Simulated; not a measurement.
With DFT-PBEsol with PAW potentials, Se in the trigonal Se type structure (P3_121) relaxes to a = 4.037 Å, c = 5.123 Å. Se has 2 nearest neighbours from 2.44 Å (bent).

It is gapped at this level: 0.39 eV (indirect). The valence maximum lies on the L–H line, 79 % of the way from L and the conduction minimum at H (2 equivalent valleys).

Measured, for comparison: gap (eV) 1.95 [optical gap; temperature not stated; as given in Hadeel Moustafa, Jiban Kangsabanik, Fabian Bertoldo et al., Physical Review Materials (2024), arXiv:2306.05092] against 0.39 (no spin–orbit coupling). The calculation is for a static lattice.

Symmetry was held in the PBEsol relaxation. A crystal of weakly bound chains computed without a dispersion correction: the cell and the soft elastic constants depend strongly on that. Scalar-relativistic: spin–orbit coupling is off unless named, which matters more the heavier the elements.

Potentials: the earlier of the program's two PAW sets. The files were generated under PBE; for other functionals the program regenerates the frozen cores, and for LDA and PBEsol the local potential too.
